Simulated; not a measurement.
# AlCl2 (quartet): correlated methods under varied settings, part 2 of 2

Gaussian basis; the settings change from run to run.

**5. BCCD(T) on UHF/cc-pVDZ**

The input, in.yaml:

```yaml
crystal:
  periodic: [false, false, false]
  atoms:
    - {symbol: Al, position_ang: [0.000000, -0.773386, 0.000000]}
    - {symbol: Cl, position_ang: [0.000000, 0.294293, -1.811338]}
    - {symbol: Cl, position_ang: [0.000000, 0.294293, 1.811338]}
basis:
  gaussian: {orbitals: cc-pVDZ, point_charges: [{charge: 1.00, position_ang: [4.841, -0.630, 0.911]}]}
magnetization: {spin_polarized: true, initial_magnetization: 3}
correlation: {method: bccd_t, electrons: outside_noble_gas}
output: {forces: true}
```

The run is started by

```console
$ dft run in.yaml --threads 1 --pin off --events-out ev --progress --plain --max-ram 2393MiB
```

What it wrote:

```text
Functional definition: HF
  name "HF"
  cite "Fock, Z. Phys. 61, 126 (1930) doi:10.1007/BF01340294"
  parent pbe
  exchange = exact_x
  correlation = 0
570 factors; integrals over basis functions are off by at most 5.1e-4 eV
mean field evaluation 1: about -31586.1617 eV, gradient 8.8e0 eV
mean field evaluation 2: about -31586.1682 eV, gradient 8.9e0 eV
mean field evaluation 4: about -31587.5145 eV, gradient 2.7e0 eV
mean field evaluation 8: about -31588.0095 eV, gradient 6.3e-1 eV
mean field evaluation 16: about -31588.0498 eV, gradient 2.9e-2 eV
mean field evaluation 32: about -31588.0964 eV, gradient 7.8e-3 eV
mean field evaluation 64: about -31588.0471 eV, gradient 1.5e-5 eV
mean field evaluation 96: about -31588.0936 eV, gradient 7.9e-2 eV
mean field evaluation 128: about -31587.9024 eV, gradient 8.3e-5 eV
mean field evaluation 160: about -31586.8779 eV, gradient 1.1e1 eV
mean field evaluation 192: about -31587.8944 eV, gradient 3.1e-2 eV
mean field evaluation 224: about -31586.4613 eV, gradient 7.5e-2 eV
mean field evaluation 256: about -31585.2110 eV, gradient 7.3e-2 eV
mean field evaluation 288: about -31584.8582 eV, gradient 4.3e-1 eV
mean field evaluation 320: about -31584.6586 eV, gradient 1.6e0 eV
mean field evaluation 352: about -31584.9276 eV, gradient 3.3e-1 eV
mean field evaluation 384: about -31584.9368 eV, gradient 6.8e-1 eV
mean field evaluation 416: about -31583.4634 eV, gradient 1.4e0 eV
mean field evaluation 448: about -31585.3883 eV, gradient 7.6e-3 eV
mean field evaluation 480: about -31584.8805 eV, gradient 2.5e-1 eV
mean field evaluation 512: about -31586.6394 eV, gradient 3.9e0 eV
mean field evaluation 544: about -31587.8678 eV, gradient 9.7e-3 eV
mean field evaluation 576: about -31588.0471 eV, gradient 9.1e-7 eV
mean field -31588.09638600 eV, -1160.8411310047 hartree, gradient 1.8e-6 eV, S^2 3.758610; 24 other end points of the search recorded, 0 dependent functions left out
determinant -31588.09638600 eV, -1160.8411310047 hartree, with singles and doubles -31596.54116284 eV, -1161.1514708296 hartree
determinant -31588.04705170 eV, -1160.8393180026 hartree, with singles and doubles -31596.53251771 eV, -1161.1511531268 hartree
determinant -31587.90236159 eV, -1160.8340007392 hartree, with singles and doubles -31596.37997765 eV, -1161.1455473829 hartree
determinant -31587.86711115 eV, -1160.8327053095 hartree, with singles and doubles -31596.35927497 eV, -1161.1447865736 hartree
determinant -31587.24995230 eV, -1160.8100251400 hartree, with singles and doubles -31596.41526704 eV, -1161.1468442442 hartree
determinant -31586.59931297 eV, -1160.7861145857 hartree, with singles and doubles -31595.32643182 eV, -1161.1068302881 hartree
determinant -31586.46135560 eV, -1160.7810447459 hartree, with singles and doubles -31595.49204694 eV, -1161.1129165314 hartree
determinant -31585.38833711 eV, -1160.7416120438 hartree, with singles and doubles -31594.13055521 eV, -1161.0628826331 hartree
determinant -31585.21190276 eV, -1160.7351282007 hartree, with singles and doubles -31593.97856997 eV, -1161.0572972787 hartree
determinant -31585.15157346 eV, -1160.7329111398 hartree, with singles and doubles -31593.90492598 eV, -1161.0545909120 hartree
determinant -31584.94529597 eV, -1160.7253305821 hartree, with singles and doubles -31593.71716457 eV, -1161.0476908074 hartree
determinant -31584.87475590 eV, -1160.7227382825 hartree, with singles and doubles -31593.52890897 eV, -1161.0407725417 hartree
determinant -31584.68228098 eV, -1160.7156649596 hartree, with singles and doubles -31593.36600086 eV, -1161.0347857788 hartree
determinant -31588.09638600 eV, -1160.8411310047 hartree, with singles and doubles -31596.57246582 eV, -1161.1526211927 hartree
determinant -31588.04705170 eV, -1160.8393180026 hartree, with singles and doubles -31596.57356017 eV, -1161.1526614093 hartree
determinant -31587.90236159 eV, -1160.8340007392 hartree, with singles and doubles -31596.46309436 eV, -1161.1486018659 hartree
determinant -31587.86711115 eV, -1160.8327053095 hartree, with singles and doubles -31596.45957780 eV, -1161.1484726347 hartree
determinant -31587.24995230 eV, -1160.8100251400 hartree, with singles and doubles -31596.46421604 eV, -1161.1486430869 hartree
15 core orbitals not correlated: weight in the atoms' cores, before any rotation towards them, 1.000 or more for the frozen orbitals, at most 0.000 for the correlated occupied ones
reference -31588.04705170 eV, -1160.8393180026 hartree; 10, 7 occupied and 29, 32 virtual orbitals, 570 factors
second order -7.57453104 eV of doubles, -0.00000000 eV of singles
cycle   1  -8.53035550 eV  change   -3.8e-3 eV  update   5.4e-2
cycle   2  -8.52619850 eV  change    4.2e-3 eV  update   1.5e-2
cycle   3  -8.51460158 eV  change    1.2e-2 eV  update   7.5e-3
cycle   4  -8.51066431 eV  change    3.9e-3 eV  update   4.5e-3
cycle   5  -8.51082160 eV  change   -1.6e-4 eV  update   3.9e-3
cycle   6  -8.51149954 eV  change   -6.8e-4 eV  update   3.4e-3
cycle   7  -8.51157022 eV  change   -7.1e-5 eV  update   3.2e-3
cycle   8  -8.51272950 eV  change   -1.2e-3 eV  update   2.7e-3
cycle   9  -8.51113615 eV  change    1.6e-3 eV  update   2.0e-3
cycle  10  -8.50895515 eV  change    2.2e-3 eV  update   1.3e-3
cycle  11  -8.50828223 eV  change    6.7e-4 eV  update   6.6e-4
cycle  12  -8.50836448 eV  change   -8.2e-5 eV  update   3.6e-4
cycle  13  -8.50813949 eV  change    2.2e-4 eV  update   2.4e-4
cycle  14  -8.50760178 eV  change    5.4e-4 eV  update   1.9e-4
cycle  15  -8.50774677 eV  change   -1.4e-4 eV  update   1.8e-4
cycle  16  -8.50848685 eV  change   -7.4e-4 eV  update   1.7e-4
cycle  17  -8.50819297 eV  change    2.9e-4 eV  update   1.8e-4
cycle  18  -8.50797018 eV  change    2.2e-4 eV  update   1.6e-4
cycle  19  -8.50802097 eV  change   -5.1e-5 eV  update   1.5e-4
cycle  20  -8.50803745 eV  change   -1.6e-5 eV  update   1.5e-4
cycle  21  -8.50805266 eV  change   -1.5e-5 eV  update   1.5e-4
cycle  22  -8.50805785 eV  change   -5.2e-6 eV  update   1.4e-4
cycle  23  -8.50810054 eV  change   -4.3e-5 eV  update   1.3e-4
cycle  24  -8.50809716 eV  change    3.4e-6 eV  update   1.2e-4
cycle  25  -8.50820404 eV  change   -1.1e-4 eV  update   1.2e-4
cycle  26  -8.50830292 eV  change   -9.9e-5 eV  update   1.1e-4
cycle  27  -8.50807585 eV  change    2.3e-4 eV  update   1.0e-4
cycle  28  -8.50812171 eV  change   -4.6e-5 eV  update   7.3e-5
cycle  29  -8.50862734 eV  change   -5.1e-4 eV  update   6.1e-5
cycle  30  -8.50852467 eV  change    1.0e-4 eV  update   7.7e-5
cycle  31  -8.50806912 eV  change    4.6e-4 eV  update   6.1e-5
cycle  32  -8.50822488 eV  change   -1.6e-4 eV  update   3.6e-5
cycle  33  -8.50821277 eV  change    1.2e-5 eV  update   2.7e-5
cycle  34  -8.50813214 eV  change    8.1e-5 eV  update   2.2e-5
cycle  35  -8.50815311 eV  change   -2.1e-5 eV  update   1.9e-5
cycle  36  -8.50818099 eV  change   -2.8e-5 eV  update   1.5e-5
cycle  37  -8.50816561 eV  change    1.5e-5 eV  update   1.2e-5
cycle  38  -8.50818552 eV  change   -2.0e-5 eV  update   9.2e-6
cycle  39  -8.50818697 eV  change   -1.4e-6 eV  update   6.4e-6
cycle  40  -8.50818634 eV  change    6.3e-7 eV  update   5.1e-6
cycle  41  -8.50818971 eV  change   -3.4e-6 eV  update   4.2e-6
cycle  42  -8.50819097 eV  change   -1.3e-6 eV  update   2.8e-6
cycle  43  -8.50819249 eV  change   -1.5e-6 eV  update   2.0e-6
perturbative correction -0.25773399 eV, -0.0094715494 hartree
the calculation of the forces begins
Total energy: -31596.81297818 eV, -1161.1614598589 hartree
Atom 0 at     0.000000    -0.773386     0.000000 Å, force     0.309471    -3.670417     0.637855 eV/Å
Atom 1 at     0.000000     0.294293    -1.811338 Å, force    -0.063662     2.022774    -2.187809 eV/Å
Atom 2 at     0.000000     0.294293     1.811338 Å, force    -0.063162     1.681023     1.584138 eV/Å
Dipole moment:    -0.265885     0.295392    -0.275485 e Å
```

Run time: 32 s. Hardware: 1 thread of Intel Xeon 6975P-C, shared host.

From the report: ⟨S²⟩ of the determinant 3.758 (pure quartet: 3.75); correlation -8.7659 eV; largest double amplitude 0.06.

**6. CCSD on UHF/6-31++G****

The input, in.yaml:

```yaml
crystal:
  periodic: [false, false, false]
  atoms:
    - {symbol: Al, position_ang: [0.000000, -0.773386, 0.000000]}
    - {symbol: Cl, position_ang: [0.000000, 0.294293, -1.811338]}
    - {symbol: Cl, position_ang: [0.000000, 0.294293, 1.811338]}
basis:
  gaussian: {orbitals: "6-31++G**"}
magnetization: {spin_polarized: true, initial_magnetization: 3}
correlation: {method: ccsd, electrons: valence}
accuracy: high
```

Same command.

What it wrote:

```text
Functional definition: HF
  name "HF"
  cite "Fock, Z. Phys. 61, 126 (1930) doi:10.1007/BF01340294"
  parent pbe
  exchange = exact_x
  correlation = 0
1232 factors; integrals over basis functions are off by at most 3.2e-9 eV
mean field evaluation 1: about -31584.3089 eV, gradient 8.3e0 eV
mean field evaluation 2: about -31584.3682 eV, gradient 8.3e0 eV
mean field evaluation 4: about -31585.7879 eV, gradient 1.4e0 eV
mean field evaluation 8: about -31585.8345 eV, gradient 5.2e-2 eV
mean field evaluation 16: about -31585.8347 eV, gradient 5.7e-3 eV
mean field evaluation 32: about -31585.8347 eV, gradient 1.8e-7 eV
mean field evaluation 64: about -31585.7186 eV, gradient 1.4e0 eV
mean field evaluation 96: about -31585.8347 eV, gradient 2.1e-7 eV
mean field evaluation 128: about -31585.0345 eV, gradient 5.0e-1 eV
mean field evaluation 160: about -31585.3143 eV, gradient 6.6e-1 eV
mean field evaluation 192: about -31586.3879 eV, gradient 1.2e-1 eV
mean field evaluation 224: about -31586.3510 eV, gradient 6.3e-1 eV
mean field evaluation 256: about -31584.3060 eV, gradient 8.2e0 eV
mean field evaluation 288: about -31581.6445 eV, gradient 1.1e1 eV
mean field evaluation 320: about -31586.4186 eV, gradient 1.9e-3 eV
mean field evaluation 352: about -31586.3358 eV, gradient 3.7e-1 eV
mean field evaluation 384: about -31583.0414 eV, gradient 8.8e0 eV
mean field evaluation 416: about -31584.9178 eV, gradient 4.6e-3 eV
mean field evaluation 448: about -31584.2204 eV, gradient 1.4e-3 eV
mean field evaluation 480: about -31584.0118 eV, gradient 6.3e-1 eV
mean field evaluation 512: about -31583.2902 eV, gradient 6.1e-1 eV
mean field evaluation 544: about -31582.2329 eV, gradient 8.6e0 eV
mean field evaluation 576: about -31585.2718 eV, gradient 8.0e-4 eV
mean field evaluation 608: about -31584.5594 eV, gradient 1.4e-4 eV
mean field evaluation 640: about -31583.2440 eV, gradient 2.4e-2 eV
mean field evaluation 672: about -31583.0061 eV, gradient 5.2e-2 eV
mean field evaluation 704: about -31582.7687 eV, gradient 3.7e-2 eV
mean field evaluation 736: about -31581.9367 eV, gradient 3.6e0 eV
mean field evaluation 768: about -31583.2439 eV, gradient 9.0e-2 eV
mean field evaluation 800: about -31585.0394 eV, gradient 6.5e-2 eV
mean field evaluation 832: about -31583.3825 eV, gradient 3.0e0 eV
mean field evaluation 864: about -31583.2044 eV, gradient 1.2e-2 eV
mean field evaluation 896: about -31585.1109 eV, gradient 7.2e0 eV
mean field evaluation 928: about -31584.9337 eV, gradient 2.8e0 eV
mean field evaluation 960: about -31583.5437 eV, gradient 5.0e-1 eV
mean field evaluation 992: about -31582.9991 eV, gradient 7.2e-1 eV
mean field evaluation 1024: about -31585.6382 eV, gradient 1.4e0 eV
mean field evaluation 1056: about -31585.8347 eV, gradient 2.5e-3 eV
mean field evaluation 1088: about -31583.0010 eV, gradient 6.5e-1 eV
mean field evaluation 1120: about -31583.0673 eV, gradient 3.1e0 eV
mean field evaluation 1152: about -31583.2045 eV, gradient 5.6e-4 eV
mean field evaluation 1184: about -31585.7407 eV, gradient 7.6e-1 eV
mean field evaluation 1216: about -31585.2718 eV, gradient 3.9e-3 eV
mean field evaluation 1248: about -31583.5770 eV, gradient 1.5e-1 eV
mean field evaluation 1280: about -31582.7375 eV, gradient 6.6e-1 eV
mean field evaluation 1312: about -31582.3077 eV, gradient 2.5e0 eV
mean field evaluation 1344: about -31578.9388 eV, gradient 2.1e1 eV
mean field evaluation 1376: about -31586.3467 eV, gradient 1.5e-2 eV
mean field evaluation 1408: about -31584.9178 eV, gradient 6.6e-4 eV
mean field evaluation 1440: about -31583.9327 eV, gradient 1.2e0 eV
mean field evaluation 1472: about -31584.9178 eV, gradient 3.6e-3 eV
mean field evaluation 1504: about -31583.8200 eV, gradient 4.5e0 eV
mean field evaluation 1536: about -31583.7506 eV, gradient 6.7e-1 eV
mean field evaluation 1568: about -31585.2718 eV, gradient 1.5e-8 eV
mean field -31586.41864839 eV, -1160.7794752849 hartree, gradient 1.6e-8 eV, S^2 3.758040; 33 other end points of the search recorded, 0 dependent functions left out
determinant -31586.41864839 eV, -1160.7794752849 hartree, with singles and doubles -31594.62574990 eV, -1161.0810807024 hartree
determinant -31586.34674219 eV, -1160.7768327807 hartree, with singles and doubles -31594.60522214 eV, -1161.0803263210 hartree
determinant -31585.83465560 eV, -1160.7580139457 hartree, with singles and doubles -31594.67214801 eV, -1161.0827858016 hartree
determinant -31585.67637945 eV, -1160.7521974045 hartree, with singles and doubles -31594.59667365 eV, -1161.0800121698 hartree
determinant -31585.27180040 eV, -1160.7373293987 hartree, with singles and doubles -31594.23901749 eV, -1161.0668685484 hartree
determinant -31585.03954424 eV, -1160.7287941421 hartree, with singles and doubles -31594.03674964 eV, -1161.0594353419 hartree
determinant -31584.91784075 eV, -1160.7243216214 hartree, with singles and doubles -31593.39787243 eV, -1161.0359570374 hartree
determinant -31584.55935196 eV, -1160.7111474012 hartree, with singles and doubles -31593.43866188 eV, -1161.0374560222 hartree
determinant -31584.22037282 eV, -1160.6986901478 hartree, with singles and doubles -31592.75662386 eV, -1161.0123915874 hartree
determinant -31584.10813985 eV, -1160.6945656621 hartree, with singles and doubles -31592.62107373 eV, -1161.0074102118 hartree
determinant -31583.75303265 eV, -1160.6815157133 hartree, with singles and doubles -31592.22237859 eV, -1160.9927584358 hartree
determinant -31583.57999774 eV, -1160.6751567974 hartree, with singles and doubles -31592.75879642 eV, -1161.0124714273 hartree
determinant -31583.45637562 eV, -1160.6706137683 hartree, with singles and doubles -31591.92800808 eV, -1160.9819405191 hartree
determinant -31583.24404840 eV, -1160.6628108872 hartree, with singles and doubles -31592.51496272 eV, -1161.0035107043 hartree
determinant -31583.20445270 eV, -1160.6613557719 hartree, with singles and doubles -31592.26474304 eV, -1160.9943153006 hartree
determinant -31583.17173871 eV, -1160.6601535548 hartree, with singles and doubles -31591.57685035 eV, -1160.9690357104 hartree
determinant -31583.02576808 eV, -1160.6547892333 hartree, with singles and doubles -31591.43098433 eV, -1160.9636752331 hartree
determinant -31583.00610504 eV, -1160.6540666298 hartree, with singles and doubles -31592.01446247 eV, -1160.9851176593 hartree
determinant -31586.41864839 eV, -1160.7794752849 hartree, with singles and doubles -31594.64483207 eV, -1161.0817819590 hartree
determinant -31586.34674219 eV, -1160.7768327807 hartree, with singles and doubles -31594.65532781 eV, -1161.0821676706 hartree
determinant -31585.83465560 eV, -1160.7580139457 hartree, with singles and doubles -31594.67935758 eV, -1161.0830507481 hartree
determinant -31585.67637945 eV, -1160.7521974045 hartree, with singles and doubles -31594.60309079 eV, -1161.0802479953 hartree
determinant -31585.27180040 eV, -1160.7373293987 hartree, with singles and doubles -31594.25005646 eV, -1161.0672742230 hartree
15 core orbitals not correlated: weight in the atoms' cores, before any rotation towards them, 1.000 or more for the frozen orbitals, at most 0.000 for the correlated occupied ones
reference -31585.83465560 eV, -1160.7580139457 hartree; 10, 7 occupied and 44, 47 virtual orbitals, 1232 factors
second order -7.94447244 eV of doubles, -0.00000000 eV of singles
cycle   1  -8.13508115 eV  change    -1.5e0 eV  update   8.2e-2
cycle   2  -8.77240839 eV  change   -6.4e-1 eV  update   3.8e-2
cycle   3  -8.82992861 eV  change   -5.8e-2 eV  update   1.7e-2
cycle   4  -8.84435697 eV  change   -1.4e-2 eV  update   6.2e-3
cycle   5  -8.83749235 eV  change    6.9e-3 eV  update   3.2e-3
cycle   6  -8.84619705 eV  change   -8.7e-3 eV  update   2.4e-3
cycle   7  -8.83988636 eV  change    6.3e-3 eV  update   1.8e-3
cycle   8  -8.84497065 eV  change   -5.1e-3 eV  update   1.2e-3
cycle   9  -8.84488604 eV  change    8.5e-5 eV  update   5.6e-4
cycle  10  -8.84475480 eV  change    1.3e-4 eV  update   2.4e-4
cycle  11  -8.84468024 eV  change    7.5e-5 eV  update   9.6e-5
cycle  12  -8.84471643 eV  change   -3.6e-5 eV  update   4.0e-5
cycle  13  -8.84470468 eV  change    1.2e-5 eV  update   1.7e-5
cycle  14  -8.84470832 eV  change   -3.6e-6 eV  update   7.8e-6
cycle  15  -8.84470197 eV  change    6.3e-6 eV  update   3.5e-6
cycle  16  -8.84470381 eV  change   -1.8e-6 eV  update   1.7e-6
cycle  17  -8.84470448 eV  change   -6.7e-7 eV  update   8.0e-7
cycle  18  -8.84470469 eV  change   -2.2e-7 eV  update   4.0e-7
cycle  19  -8.84470452 eV  change    1.7e-7 eV  update   2.0e-7
cycle  20  -8.84470459 eV  change   -6.7e-8 eV  update   9.7e-8
cycle  21  -8.84470464 eV  change   -5.8e-8 eV  update   5.7e-8
cycle  22  -8.84470463 eV  change    1.2e-8 eV  update   3.8e-8
cycle  23  -8.84470461 eV  change    2.1e-8 eV  update   2.8e-8
cycle  24  -8.84470451 eV  change    1.0e-7 eV  update   7.1e-8
cycle  25  -8.84470447 eV  change    3.7e-8 eV  update   3.2e-8
cycle  26  -8.84470446 eV  change    4.1e-9 eV  update   1.5e-8
cycle  27  -8.84470446 eV  change   7.8e-10 eV  update   1.0e-8
cycle  28  -8.84470446 eV  change  -9.3e-10 eV  update   7.3e-9
cycle  29  -8.84470446 eV  change   1.4e-10 eV  update   4.6e-9
cycle  30  -8.84470446 eV  change    3.6e-9 eV  update   2.7e-9
cycle  31  -8.84470446 eV  change    2.2e-9 eV  update   1.3e-9
cycle  32  -8.84470446 eV  change   2.1e-10 eV  update  5.9e-10
WARN: these amplitudes may be one of several solutions (largest doubles amplitude 0.06, level shift 6.80 eV)
Total energy: -31594.67936006 eV, -1161.0830508394 hartree
```

Wall time 77 s (1 thread of Intel Xeon 6975P-C, shared host); peak memory 0.36 GiB.

From the report: ⟨S²⟩ of the determinant 3.788 (pure quartet: 3.75); correlation -8.8447 eV; T1 0.020; largest double amplitude 0.06. The report flags that the cluster equations may have other roots.

**7. The runs in one table**

 † marks a result that the program doubts.

```csv
level,correlated,functions,energy (eV),time
CCSDT(Q)/B on UHF/6-31G †,valence,39,-31587.3943,25 s
CCSD/6-31++G** (on r2SCAN orbitals) †,outside noble gas,69,-31594.5308,38 s
CCSDT(Q)/B on UHF/6-31G (beside a point charge),outside noble gas,39,-31587.9414,18 s
BCCD(T) on UHF/cc-pVDZ (beside a point charge),outside noble gas,54,-31596.8130,32 s
CCSD on UHF/6-31++G** †,valence,69,-31594.6794,77 s
```

**8. Summary of results**

What follows sums up all 2 parts.

| quantity | value |
| --- | --- |
| runs | 5 |
| quickest | CCSDT(Q)/B on UHF/6-31G (beside a point charge), 18 s |
| slowest | CCSD on UHF/6-31++G** †, 77 s |

What this shows: Total energies in different bases, with other cores or another treatment of relativity can't be set against each other. CCSD on UHF/6-31++G** † took 4 times as long as CCSDT(Q)/B on UHF/6-31G (beside a point charge); the jobs differ in more than the method.
